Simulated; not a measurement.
Results of LDA (PAW) for chalcopyrite ZnSiP2.

Numerical settings: plane-wave cutoff 520 eV, 10×10×10 k mesh, Fermi–Dirac smearing 0.01 eV, scalar-relativistic PAW data made under PBE.

Cell (relaxed at this level):

```
CELL_PARAMETERS angstrom
     -2.65292     2.65292     5.18978
      2.65292    -2.65292     5.18978
      2.65292     2.65292    -5.18978
ATOMIC_POSITIONS crystal
  Zn 0.00000 0.00000 0.00000
  Zn 0.75000 0.25000 0.50000
  Si 0.50000 0.50000 0.00000
  Si 0.25000 0.75000 0.50000
  P  0.87500 0.86210 0.48710
  P  0.13790 0.62500 0.01290
  P  0.37500 0.38790 0.51290
  P  0.61210 0.12500 0.98710
```

Q: Give the computed bulk modulus, band gap and pressure derivative B′ of the bulk modulus.

A: 
bulk modulus: 98.0 GPa
band gap: 1.11 eV (direct)
pressure derivative B′ of the bulk modulus: 4.4

Measured, for comparison: band gap 2.1 eV (temperature not stated, no zero-point or thermal correction, single crystal, optical, our sources range from 2.07 to 2.30; as tabulated in Martinez et al. (2015), arXiv:1506.05371). Computed (rounded) less measured: band gap -0.99 eV (-0.96 eV to -1.19 eV over the range).

Note: the bulk modulus comes from volumes at which shape and atoms were relaxed.

Cost on a shared machine: roughly 30 core-minutes.
